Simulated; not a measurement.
# AlSi (quartet): correlated methods under varied settings at distance Si1–Al2 = 1.959 Å

What do other methods and options give for AlSi (quartet) at this geometry, and how long do they take?

The runs use an electronic-structure code, Gaussian basis; the settings change from run to run.

23 further runs of the same task are left out: 19 that didn't finish, 4 set aside as unsound or not needed.

### 1 The system

The geometry derives from a PBE0/def2-TZVP stationary point (not a proven minimum). One bond is set to the value named and the two fragments are kept rigid.

2 atoms, charge 0, spin multiplicity 4.

Atoms are counted from 1 here; the program's logs count them from 0.

Bond lengths: Si1–Al2 1.959 Å.

### 2 HF/6-31++G**

File in.yaml:

```yaml
crystal:
  periodic: [false, false, false]
  atoms:
    - {symbol: Si, position_ang: [0.000000, 0.000000, 0.000000]}
    - {symbol: Al, position_ang: [0.000000, 0.000000, 1.959000]}
basis:
  gaussian: {orbitals: "6-31++G**"}
magnetization: {spin_polarized: true, initial_magnetization: 3}
hamiltonian: {xc: hf}
output: {orbitals: {seedname: orbitals}}
```

Run with:

```console
$ dft run in.yaml --threads 1 --pin off --events-out ev --progress --plain --max-ram 2393MiB
```

The log of the run:

```text
Functional definition: HF
  name "HF"
  cite "Fock, Z. Phys. 61, 126 (1930) doi:10.1007/BF01340294"
  parent pbe
  exchange = exact_x
  correlation = 0
372 factors; integrals over basis functions are off by at most 1.0e-3 eV
mean field evaluation 1: about -14440.1134 eV, gradient 5.2e0 eV
mean field evaluation 2: about -14440.3107 eV, gradient 5.4e0 eV
mean field evaluation 4: about -14440.6727 eV, gradient 7.6e-1 eV
mean field evaluation 8: about -14440.6920 eV, gradient 1.3e-1 eV
mean field evaluation 16: about -14440.6960 eV, gradient 6.0e-5 eV
mean field evaluation 32: about -14440.1204 eV, gradient 1.7e0 eV
mean field evaluation 64: about -14440.4486 eV, gradient 1.2e0 eV
mean field evaluation 96: about -14440.6960 eV, gradient 9.0e-4 eV
mean field -14440.69601454 eV, -530.6857902789 hartree, gradient 2.3e-5 eV, S^2 3.761514; 1 other end points of the search recorded, 0 dependent functions left out
reference -14440.69601454 eV, -530.6857902789 hartree; 15, 12 occupied and 31, 34 virtual orbitals, 372 factors
Total energy: -14440.69601454 eV, -530.6857902789 hartree
```

Wall time 0.63 s (1 thread of Arm Neoverse V1, shared host).

From the report: ⟨S²⟩ of the determinant 3.762 (pure quartet: 3.75).

### 3 MP2 on UHF/def2-mTZVP

File in.yaml:

```yaml
crystal:
  periodic: [false, false, false]
  atoms:
    - {symbol: Si, position_ang: [0.000000, 0.000000, 0.000000]}
    - {symbol: Al, position_ang: [0.000000, 0.000000, 1.959000]}
basis:
  gaussian: {orbitals: def2-mTZVP}
magnetization: {spin_polarized: true, initial_magnetization: 3}
correlation: {method: mp2, electrons: valence}
accuracy: high
output: {forces: true}
```

Launched as before.

The log of the run:

```text
Functional definition: HF
  name "HF"
  cite "Fock, Z. Phys. 61, 126 (1930) doi:10.1007/BF01340294"
  parent pbe
  exchange = exact_x
  correlation = 0
687 factors; integrals over basis functions are off by at most 3.7e-9 eV
mean field evaluation 1: about -14441.0289 eV, gradient 5.2e0 eV
mean field evaluation 2: about -14441.1060 eV, gradient 5.3e0 eV
mean field evaluation 4: about -14441.4236 eV, gradient 7.7e-1 eV
mean field evaluation 8: about -14441.4393 eV, gradient 4.0e-2 eV
mean field evaluation 16: about -14441.4393 eV, gradient 1.7e-8 eV
mean field evaluation 32: about -14441.4385 eV, gradient 1.5e-1 eV
mean field -14441.43932529 eV, -530.7131064451 hartree, gradient 1.7e-8 eV, S^2 3.760545; 6 other end points of the search recorded, 0 dependent functions left out
10 core orbitals not correlated: weight in the atoms' cores, before any rotation towards them, 1.000 or more for the frozen orbitals, at most 0.000 for the correlated occupied ones
reference -14441.43932529 eV, -530.7131064451 hartree; 5, 2 occupied and 29, 32 virtual orbitals, 687 factors
second order -2.58746540 eV of doubles, -0.00000000 eV of singles
the calculation of the forces begins
Total energy: -14444.02679068 eV, -530.8081940446 hartree
Atom 0 at     0.000000     0.000000     0.000000 Å, force     0.000000     0.000000    -8.848600 eV/Å
Atom 1 at     0.000000     0.000000     1.959000 Å, force    -0.000000    -0.000000     8.848600 eV/Å
Dipole moment:    -0.000000    -0.000000     0.119104 e Å
```

Run time: 1.3 s. Hardware: 1 thread of Arm Neoverse V1, shared host.

From the report: ⟨S²⟩ of the determinant 3.761 (pure quartet: 3.75).

### 4 CCSDT(Q) on UHF/6-31G

File in.yaml:

```yaml
crystal:
  periodic: [false, false, false]
  atoms:
    - {symbol: Si, position_ang: [0.000000, 0.000000, 0.000000]}
    - {symbol: Al, position_ang: [0.000000, 0.000000, 1.959000]}
basis:
  gaussian: {orbitals: 6-31G, fitting: {mean_field: def2-universal-jkfit}}
magnetization: {spin_polarized: true, initial_magnetization: 3}
correlation: {method: ccsdt_q, electrons: valence}
```

Launched as before.

The log of the run:

```text
Functional definition: HF
  name "HF"
  cite "Fock, Z. Phys. 61, 126 (1930) doi:10.1007/BF01340294"
  parent pbe
  exchange = exact_x
  correlation = 0
256 factors; integrals over basis functions are off by at most 2.2e-4 eV
mean field evaluation 1: about -14439.4416 eV, gradient 4.5e0 eV
mean field evaluation 2: about -14439.7093 eV, gradient 1.6e0 eV
mean field evaluation 4: about -14439.7571 eV, gradient 1.6e-1 eV
mean field evaluation 8: about -14439.7092 eV, gradient 1.6e0 eV
mean field evaluation 16: about -14438.8265 eV, gradient 4.6e0 eV
mean field evaluation 32: about -14438.4222 eV, gradient 1.3e-1 eV
mean field evaluation 64: about -14436.3317 eV, gradient 1.4e-2 eV
mean field evaluation 96: about -14438.4279 eV, gradient 6.9e-4 eV
mean field evaluation 128: about -14436.7225 eV, gradient 3.3e-4 eV
mean field -14439.75846269 eV, -530.6513358840 hartree, gradient 4.0e-6 eV, S^2 3.761731; 8 other end points of the search recorded, 0 dependent functions left out
determinant -14439.75846269 eV, -530.6513358840 hartree, with singles and doubles -14441.76435041 eV, -530.7250508983 hartree
determinant -14438.42786464 eV, -530.6024373078 hartree, with singles and doubles -14440.33126991 eV, -530.6723861612 hartree
determinant -14436.83681327 eV, -530.5439672482 hartree, with singles and doubles -14438.85124287 eV, -530.6179961705 hartree
determinant -14436.72250759 eV, -530.5397665920 hartree, with singles and doubles -14439.19107370 eV, -530.6304847233 hartree
determinant -14436.33173386 eV, -530.5254059224 hartree, with singles and doubles -14437.79375841 eV, -530.5791343333 hartree
10 core orbitals not correlated: weight in the atoms' cores, before any rotation towards them, 1.000 or more for the frozen orbitals, at most 0.000 for the correlated occupied ones
reference -14439.75846269 eV, -530.6513358840 hartree; 5, 2 occupied and 11, 14 virtual orbitals, 256 factors
second order -1.42927955 eV of doubles, -0.00000000 eV of singles
cycle   1  -1.77214201 eV  change   -3.4e-1 eV  update   8.4e-2
cycle   2  -2.02725554 eV  change   -2.6e-1 eV  update   4.2e-2
cycle   3  -2.07619061 eV  change   -4.9e-2 eV  update   1.6e-2
cycle   4  -2.07922104 eV  change   -3.0e-3 eV  update   7.3e-3
cycle   5  -2.08214310 eV  change   -2.9e-3 eV  update   2.9e-3
cycle   6  -2.08156820 eV  change    5.7e-4 eV  update   1.6e-3
cycle   7  -2.08066191 eV  change    9.1e-4 eV  update   7.4e-4
cycle   8  -2.08161537 eV  change   -9.5e-4 eV  update   2.9e-4
cycle   9  -2.08148543 eV  change    1.3e-4 eV  update   1.2e-4
cycle  10  -2.08139652 eV  change    8.9e-5 eV  update   4.6e-5
cycle  11  -2.08139095 eV  change    5.6e-6 eV  update   1.9e-5
cycle  12  -2.08139907 eV  change   -8.1e-6 eV  update   7.9e-6
cycle  13  -2.08140213 eV  change   -3.1e-6 eV  update   2.7e-6
cycle  14  -2.08140039 eV  change    1.7e-6 eV  update   1.1e-6
cycle  15  -2.08140050 eV  change   -1.1e-7 eV  update   3.7e-7
perturbative correction -0.00583131 eV, -0.0002142968 hartree
Total energy: -14441.84569450 eV, -530.7280402383 hartree
```

It took 2 s on 1 thread of Arm Neoverse V1, shared host.

From the report: ⟨S²⟩ of the determinant 3.762 (pure quartet: 3.75); correlation -2.0872 eV; T1 0.027; largest double amplitude 0.12.

### 5 BCCD(T) on UHF/def2-SVPD

File in.yaml:

```yaml
crystal:
  periodic: [false, false, false]
  atoms:
    - {symbol: Si, position_ang: [0.000000, 0.000000, 0.000000]}
    - {symbol: Al, position_ang: [0.000000, 0.000000, 1.959000]}
basis:
  gaussian: {orbitals: def2-SVPD}
magnetization: {spin_polarized: true, initial_magnetization: 3}
correlation: {method: bccd_t, electrons: outside_noble_gas, diis_vectors: 1}
```

Launched as before.

The log of the run:

```text
Functional definition: HF
  name "HF"
  cite "Fock, Z. Phys. 61, 126 (1930) doi:10.1007/BF01340294"
  parent pbe
  exchange = exact_x
  correlation = 0
442 factors; integrals over basis functions are off by at most 8.6e-4 eV
mean field evaluation 1: about -14436.5089 eV, gradient 4.6e0 eV
mean field evaluation 2: about -14436.5248 eV, gradient 4.6e0 eV
mean field evaluation 4: about -14436.8383 eV, gradient 7.3e-1 eV
mean field evaluation 8: about -14436.8615 eV, gradient 1.7e-1 eV
mean field evaluation 16: about -14436.5089 eV, gradient 4.6e0 eV
mean field evaluation 32: about -14436.8683 eV, gradient 5.5e-4 eV
mean field evaluation 64: about -14436.8654 eV, gradient 2.1e-1 eV
mean field evaluation 96: about -14433.8722 eV, gradient 3.2e-1 eV
mean field evaluation 128: about -14433.3434 eV, gradient 1.9e0 eV
mean field evaluation 160: about -14432.1671 eV, gradient 8.4e0 eV
mean field evaluation 192: about -14435.4169 eV, gradient 1.8e-2 eV
mean field evaluation 224: about -14433.8234 eV, gradient 5.3e-1 eV
mean field evaluation 256: about -14433.7869 eV, gradient 4.9e-4 eV
mean field -14436.86826670 eV, -530.5451231403 hartree, gradient 2.8e-6 eV, S^2 3.761498; 12 other end points of the search recorded, 0 dependent functions left out
determinant -14436.86826670 eV, -530.5451231403 hartree, with singles and doubles -14440.50966534 eV, -530.6789420722 hartree
determinant -14435.41702393 eV, -530.4917909523 hartree, with singles and doubles -14438.72190665 eV, -530.6132431521 hartree
determinant -14434.32839709 eV, -530.4517846538 hartree, with singles and doubles -14437.55219989 eV, -530.5702572217 hartree
determinant -14433.87900420 eV, -530.4352697697 hartree, with singles and doubles -14437.72576203 eV, -530.5766355127 hartree
determinant -14433.78685059 eV, -530.4318831869 hartree, with singles and doubles -14437.72869620 eV, -530.5767433414 hartree
determinant -14433.45381005 eV, -530.4196441729 hartree, with singles and doubles -14436.08852459 eV, -530.5164681463 hartree
10 core orbitals not correlated: weight in the atoms' cores, before any rotation towards them, 1.000 or more for the frozen orbitals, at most 0.000 for the correlated occupied ones
reference -14436.86826670 eV, -530.5451231403 hartree; 5, 2 occupied and 33, 36 virtual orbitals, 442 factors
second order -2.87844253 eV of doubles, -0.00000000 eV of singles
cycle   1  -3.62591496 eV  change   -5.9e-2 eV  update   2.1e-2
cycle   2  -3.62706747 eV  change   -1.2e-3 eV  update   7.3e-3
cycle   3  -3.62804230 eV  change   -9.7e-4 eV  update   4.0e-3
cycle   4  -3.62848553 eV  change   -4.4e-4 eV  update   2.6e-3
cycle   5  -3.62895434 eV  change   -4.7e-4 eV  update   1.8e-3
cycle   6  -3.62923715 eV  change   -2.8e-4 eV  update   1.3e-3
cycle   7  -3.62944931 eV  change   -2.1e-4 eV  update   7.7e-4
cycle   8  -3.62949446 eV  change   -4.5e-5 eV  update   5.0e-4
cycle   9  -3.62955194 eV  change   -5.7e-5 eV  update   3.1e-4
cycle  10  -3.62956964 eV  change   -1.8e-5 eV  update   2.3e-4
cycle  11  -3.62960091 eV  change   -3.1e-5 eV  update   1.5e-4
cycle  12  -3.62961318 eV  change   -1.2e-5 eV  update   1.1e-4
cycle  13  -3.62962724 eV  change   -1.4e-5 eV  update   6.3e-5
cycle  14  -3.62963026 eV  change   -3.0e-6 eV  update   4.3e-5
cycle  15  -3.62963566 eV  change   -5.4e-6 eV  update   2.8e-5
cycle  16  -3.62963774 eV  change   -2.1e-6 eV  update   2.1e-5
cycle  17  -3.62964080 eV  change   -3.1e-6 eV  update   1.4e-5
cycle  18  -3.62964165 eV  change   -8.4e-7 eV  update   9.2e-6
cycle  19  -3.62964275 eV  change   -1.1e-6 eV  update   5.6e-6
perturbative correction -0.18746981 eV, -0.0068893884 hartree
Total energy: -14440.68537926 eV, -530.6853994396 hartree
```

Run time: 3.3 s. Hardware: 1 thread of Arm Neoverse V1, shared host.

From the report: ⟨S²⟩ of the determinant 3.761 (pure quartet: 3.75); correlation -3.8171 eV; largest double amplitude 0.07.

(Part 1 of 2 ends here.)
